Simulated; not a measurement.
# CSF (doublet): one geometry, many settings at a displaced geometry (v1), part 2 of 2

Gaussian basis; the settings change from run to run. Earlier steps stand in the parts before.

### 7 NEVPT2(5,3)/6-31G

Contents of in.yaml:

```yaml
crystal:
  periodic: [false, false, false]
  atoms:
    - {symbol: F, position_ang: [-0.023801, -0.185310, 1.578730]}
    - {symbol: C, position_ang: [-0.024634, 0.416299, 0.428611]}
    - {symbol: S, position_ang: [0.023330, -0.046139, -1.095938]}
basis:
  gaussian: {orbitals: 6-31G}
magnetization: {spin_polarized: false, initial_magnetization: 1}
correlation: {method: sc_nevpt2, electrons: valence, active_space: {window: {electrons: 5, orbitals: 3}, states: [{multiplicity: 2, weights: [1, 1, 1]}]}}
```

Launch:

```console
dft run in.yaml --threads 1 --pin off --events-out ev --progress --plain --max-ram 2393MiB
```

Standard output:

```text
Functional definition: HF
  name "HF"
  cite "Fock, Z. Phys. 61, 126 (1930) doi:10.1007/BF01340294"
  parent pbe
  exchange = exact_x
  correlation = 0
626 factors; integrals over basis functions are off by at most 5.0e-8 eV
mean field evaluation 1: about -14546.1391 eV, gradient 2.2e1 eV
mean field evaluation 2: about -14546.3149 eV, gradient 2.3e1 eV
mean field evaluation 4: about -14548.0789 eV, gradient 3.6e0 eV
mean field evaluation 8: about -14548.1935 eV, gradient 1.1e0 eV
mean field evaluation 16: about -14548.2170 eV, gradient 4.1e-5 eV
mean field -14548.21699141 eV, -534.6371132986 hartree, gradient 2.9e-6 eV, S^2 0.750000; 0 other end points of the search recorded, 0 dependent functions left out
reference -14548.21699141 eV, -534.6371132986 hartree; 16, 15 occupied and 15, 16 virtual orbitals, 626 factors
state -14547.78457399 eV, -534.6212222515 hartree
state -14544.32126702 eV, -534.4939480681 hartree
state -14543.70593414 eV, -534.4713350018 hartree
state -14547.78457399 eV, -534.6212222515 hartree; corrected -14555.24650771 eV, -534.8954432577 hartree
state -14544.32126702 eV, -534.4939480681 hartree; corrected -14550.60310596 eV, -534.7248013911 hartree
state -14543.70593414 eV, -534.4713350018 hartree; corrected -14551.27700080 eV, -534.7495665695 hartree
Total energy: -14552.37553816 eV, -534.7899370728 hartree
```

Run time: 1.9 s. Hardware: 1 thread of AMD EPYC, shared host.

From the report: 2 determinants; active occupations (of the averaged states) 1.67, 1.67, 1.67.

### 8 CASCI(9,5)/6-31G

in.yaml, as its differences from that of step 7:

```diff
@@ -9,2 +9,3 @@
 magnetization: {spin_polarized: false, initial_magnetization: 1}
-correlation: {method: sc_nevpt2, electrons: valence, active_space: {window: {electrons: 5, orbitals: 3}, states: [{multiplicity: 2, weights: [1, 1, 1]}]}}
+correlation: {active_space: {window: {electrons: 9, orbitals: 5}, fixed_orbitals: true}}
+accuracy: high
```

The command is unchanged.

Standard output:

```text
Functional definition: HF
  name "HF"
  cite "Fock, Z. Phys. 61, 126 (1930) doi:10.1007/BF01340294"
  parent pbe
  exchange = exact_x
  correlation = 0
648 factors; integrals over basis functions are off by at most 4.2e-9 eV
mean field evaluation 1: about -14546.1270 eV, gradient 2.2e1 eV
mean field evaluation 2: about -14546.3135 eV, gradient 2.3e1 eV
mean field evaluation 4: about -14548.0786 eV, gradient 3.6e0 eV
mean field evaluation 8: about -14548.1935 eV, gradient 1.1e0 eV
mean field evaluation 16: about -14548.2170 eV, gradient 4.6e-5 eV
mean field -14548.21699145 eV, -534.6371133001 hartree, gradient 2.9e-8 eV, S^2 0.750000; 0 other end points of the search recorded, 0 dependent functions left out
reference -14548.21699145 eV, -534.6371133001 hartree; 16, 15 occupied and 15, 16 virtual orbitals, 648 factors
state -14548.21699145 eV, -534.6371133001 hartree
Total energy: -14548.21699145 eV, -534.6371133001 hartree
```

It took 1.3 s on 1 thread of AMD EPYC, shared host.

From the report: 3 determinants; active occupations 2.00, 2.00, 2.00, 2.00, 1.00. With so small a space the active step adds no correlation: the energy is the mean field's.

### 9 NEVPT2(7,4)/STO-3G

Contents of in.yaml:

```yaml
crystal:
  periodic: [false, false, false]
  atoms:
    - {symbol: F, position_ang: [-0.023801, -0.185310, 1.578730]}
    - {symbol: C, position_ang: [-0.024634, 0.416299, 0.428611]}
    - {symbol: S, position_ang: [0.023330, -0.046139, -1.095938]}
basis:
  gaussian: {orbitals: STO-3G}
magnetization: {spin_polarized: false, initial_magnetization: 1}
correlation: {method: sc_nevpt2, electrons: outside_noble_gas, active_space: {window: {electrons: 7, orbitals: 4}}}
```

Launched as before.

Standard output:

```text
Functional definition: HF
  name "HF"
  cite "Fock, Z. Phys. 61, 126 (1930) doi:10.1007/BF01340294"
  parent pbe
  exchange = exact_x
  correlation = 0
235 factors; integrals over basis functions are off by at most 3.0e-5 eV
mean field evaluation 1: about -14379.0037 eV, gradient 2.5e1 eV
mean field evaluation 2: about -14379.0797 eV, gradient 2.5e1 eV
mean field evaluation 4: about -14381.5108 eV, gradient 2.9e0 eV
mean field evaluation 8: about -14381.6335 eV, gradient 1.4e-1 eV
mean field evaluation 16: about -14379.7249 eV, gradient 6.1e-2 eV
mean field -14381.63171295 eV, -528.5152172308 hartree, gradient 1.0e-6 eV, S^2 0.750000; 2 other end points of the search recorded, 0 dependent functions left out
reference -14381.63171295 eV, -528.5152172308 hartree; 16, 15 occupied and 3, 4 virtual orbitals, 235 factors
state -14381.63171295 eV, -528.5152172308 hartree
state -14381.63171295 eV, -528.5152172308 hartree; corrected -14384.76271626 eV, -528.6302794802 hartree
WARN: 3 active orbitals are nearly empty or full. The corrections depend on them more than the energy does, and are more stable in an active space without them
Total energy: -14384.76271626 eV, -528.6302794802 hartree
```

Wall time 0.84 s (1 thread of AMD EPYC, shared host).

From the report: 3 determinants; active occupations 2.00, 2.00, 2.00, 1.00. The report marks this result as in doubt.

### 10 BCCD on UHF/6-31G*

Contents of in.yaml:

```yaml
crystal:
  periodic: [false, false, false]
  atoms:
    - {symbol: F, position_ang: [-0.023801, -0.185310, 1.578730]}
    - {symbol: C, position_ang: [-0.024634, 0.416299, 0.428611]}
    - {symbol: S, position_ang: [0.023330, -0.046139, -1.095938]}
basis:
  gaussian: {orbitals: "6-31G*"}
magnetization: {spin_polarized: true, initial_magnetization: 1}
correlation: {method: bccd, electrons: valence}
scf: {lower_state_search: full}
output: {forces: true}
```

Same command.

Standard output:

```text
Functional definition: HF
  name "HF"
  cite "Fock, Z. Phys. 61, 126 (1930) doi:10.1007/BF01340294"
  parent pbe
  exchange = exact_x
  correlation = 0
438 factors; integrals over basis functions are off by at most 9.7e-4 eV
mean field evaluation 1: about -14548.9113 eV, gradient 1.7e1 eV
mean field evaluation 2: about -14548.9488 eV, gradient 1.7e1 eV
mean field evaluation 4: about -14550.5826 eV, gradient 2.7e0 eV
mean field evaluation 8: about -14550.6986 eV, gradient 6.7e-1 eV
mean field evaluation 16: about -14550.7763 eV, gradient 1.5e-1 eV
mean field evaluation 32: about -14550.7303 eV, gradient 3.5e-1 eV
mean field evaluation 64: about -14547.0397 eV, gradient 2.6e-4 eV
mean field evaluation 96: about -14550.7731 eV, gradient 4.6e-1 eV
mean field evaluation 128: about -14550.7709 eV, gradient 5.5e-1 eV
mean field evaluation 160: about -14549.6260 eV, gradient 3.4e0 eV
mean field evaluation 192: about -14550.7749 eV, gradient 5.1e-1 eV
mean field evaluation 224: about -14550.6921 eV, gradient 5.0e-1 eV
mean field evaluation 256: about -14550.7773 eV, gradient 2.4e-2 eV
mean field evaluation 288: about -14539.1351 eV, gradient 5.7e-2 eV
mean field evaluation 320: about -14539.6073 eV, gradient 6.4e-1 eV
mean field evaluation 352: about -14547.0784 eV, gradient 1.5e0 eV
mean field evaluation 384: about -14547.0397 eV, gradient 5.2e-3 eV
mean field evaluation 416: about -14548.4205 eV, gradient 2.4e-1 eV
mean field evaluation 448: about -14548.4237 eV, gradient 7.1e-4 eV
mean field -14550.77735376 eV, -534.7312048797 hartree, gradient 8.1e-6 eV, S^2 0.956998; 15 other end points of the search recorded, 0 dependent functions left out
determinant -14550.77735376 eV, -534.7312048797 hartree, with singles and doubles -14562.10330472 eV, -535.1474259002 hartree
determinant -14549.22957521 eV, -534.6743250669 hartree, with singles and doubles -14560.00846722 eV, -535.0704420421 hartree
determinant -14548.42369813 eV, -534.6447096306 hartree, with singles and doubles -14560.04106824 eV, -535.0716401076 hartree
determinant -14547.03967558 eV, -534.5938477398 hartree, with singles and doubles -14558.04041775 eV, -534.9981175582 hartree
7 core orbitals not correlated: weight in the atoms' cores, before any rotation towards them, 1.000 or more for the frozen orbitals, at most 0.000 for the correlated occupied ones
reference -14550.77735376 eV, -534.7312048797 hartree; 9, 8 occupied and 33, 34 virtual orbitals, 438 factors
second order -10.59101381 eV of doubles, -0.00000000 eV of singles
cycle   1  -11.25981067 eV  change    6.6e-2 eV  update   3.1e-2
cycle   2  -11.28638996 eV  change   -2.7e-2 eV  update   1.3e-2
cycle   3  -11.27788241 eV  change    8.5e-3 eV  update   1.0e-2
cycle   4  -11.27286568 eV  change    5.0e-3 eV  update   6.8e-3
cycle   5  -11.27245754 eV  change    4.1e-4 eV  update   3.3e-3
cycle   6  -11.27262324 eV  change   -1.7e-4 eV  update   1.2e-3
cycle   7  -11.27240250 eV  change    2.2e-4 eV  update   4.7e-4
cycle   8  -11.27240357 eV  change   -1.1e-6 eV  update   2.0e-4
cycle   9  -11.27245918 eV  change   -5.6e-5 eV  update   9.6e-5
cycle  10  -11.27237999 eV  change    7.9e-5 eV  update   4.8e-5
cycle  11  -11.27245602 eV  change   -7.6e-5 eV  update   2.3e-5
cycle  12  -11.27243853 eV  change    1.7e-5 eV  update   1.1e-5
cycle  13  -11.27244219 eV  change   -3.7e-6 eV  update   5.7e-6
cycle  14  -11.27244017 eV  change    2.0e-6 eV  update   3.0e-6
cycle  15  -11.27243906 eV  change    1.1e-6 eV  update   1.6e-6
cycle  16  -11.27243859 eV  change    4.8e-7 eV  update   8.8e-7
cycle  17  -11.27243840 eV  change    1.8e-7 eV  update   4.6e-7
WARN: the results are in doubt because among natural orbitals full CI differs from the method by -0.089 eV
the calculation of the forces begins
Total energy: -14562.04979217 eV, -535.1454593503 hartree
Atom 0 at    -0.023801    -0.185310     1.578730 Å, force     0.017870    -0.680472     0.439310 eV/Å
Atom 1 at    -0.024634     0.416299     0.428611 Å, force    -0.011382     0.830239    -1.066430 eV/Å
Atom 2 at     0.023330    -0.046139    -1.095938 Å, force    -0.006489    -0.149767     0.627121 eV/Å
Dipole moment:     0.000858    -0.034145     0.024032 e Å
In doubt: among natural orbitals full CI differs from the method by -0.089 eV
```

Wall time 32 s (1 thread of AMD EPYC, shared host).

From the report: ⟨S²⟩ of the determinant 0.957 (pure doublet: 0.75); correlation -11.2724 eV; largest double amplitude 0.11. The program marks this result as in doubt; its last lines say why.

### 11 All runs side by side

Where basis and cores are those of an earlier UCCSDT(Q)/cc-pVDZ run (-14564.0510 eV), and the state is the same kind, the miss against it is given. † marks a result that the program doubts.

```tsv
level	correlated	functions	energy (eV)	from UCCSDT(Q) (meV)	time
NEVPT2(5,4)/cc-pVDZ (mean of several states)	outside noble gas	46	-14560.5154		4.3 s
BCCD/cc-pVDZ (on r2SCAN orbitals)	valence	46	-14563.4167	634.3	23 s
BCCD(T)/cc-pVDZ (on PBE0 orbitals)	outside noble gas	46	-14563.9259	125.1	26 s
HF/6-31G		31	-14548.2166		0.67 s
BCCD on ROHF/6-31G*	outside noble gas	49	-14562.0497		11 s
NEVPT2(5,3)/6-31G (mean of several states)	valence	31	-14552.3755		1.9 s
CASCI(9,5)/6-31G		31	-14548.2170		1.3 s
NEVPT2(7,4)/STO-3G †	outside noble gas	19	-14384.7627		0.84 s
BCCD on UHF/6-31G* †	valence	49	-14562.0498		32 s
```

### 12 Summary of results

What follows sums up all 2 parts.

```
quantity                       value
    runs                           9
quickest            HF/6-31G, 0.67 s
 slowest  BCCD on UHF/6-31G* †, 32 s
```

In words: Total energies in different bases, with other cores or another treatment of relativity can't be set against each other. BCCD on UHF/6-31G* † took 47 times as long as HF/6-31G; the jobs differ in more than the method. Among the correlated runs with a miss given, it spans +125 to +634 meV. Cores frozen from Kohn-Sham orbitals shift the total energy.
